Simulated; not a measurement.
According to DFT-LDA with PAW potentials, KBr in the rock salt structure (Fm-3m) relaxes to a = 6.372 Å. K has 6 nearest neighbours from 3.19 Å (octahedral); Br has 6 nearest neighbours from 3.19 Å (octahedral). Its formation energy from the elements is -171 kJ/mol-atom, with no fitted shifts.

It is gapped at this level: 4.32 eV (direct). The valence maximum lies at Γ and the conduction minimum at Γ. The electron mass is 0.34 mₑ (isotropic).

The bulk modulus is 20.3 GPa. The relaxed-ion elastic constants in GPa are C11 = 50.3, C12 = 5.3, C44 = 5.1. The elastic constants imply a Debye temperature near 186 K. Perturbation theory gives ε∞ = 2.76. Letting the ions move raises it to ε0 = 4.84. Born charges are K +1.10, Br -1.10 e. The phonon dispersion is stable (no imaginary branch). Without the LO–TO term the highest mode at Γ lies at 130 cm⁻¹.

Measured, for comparison: gap (eV) 7.40 [temperature not stated; as given in arXiv:cond-mat/9809176] against 4.32 (no spin–orbit coupling); a (Å) 6.541 [0 K or low temperature; as given in Klaus Doll, Hermann Stoll, Physical review. B, Condensed matter (1998), arXiv:cond-mat/9801031] against 6.372; B₀ (GPa) 17.9 [0 K or low temperature; 0 K; as given in Klaus Doll, Hermann Stoll, Physical review. B, Condensed matter (1998), arXiv:cond-mat/9801031] against 20.3. The calculation is for a static lattice.

Symmetry was held in the LDA relaxation. The references are the lowest solids computed at this level, not always the standard phases. Spin–orbit coupling is left out wherever it is not named.

Potentials: the later of the program's two PAW sets.
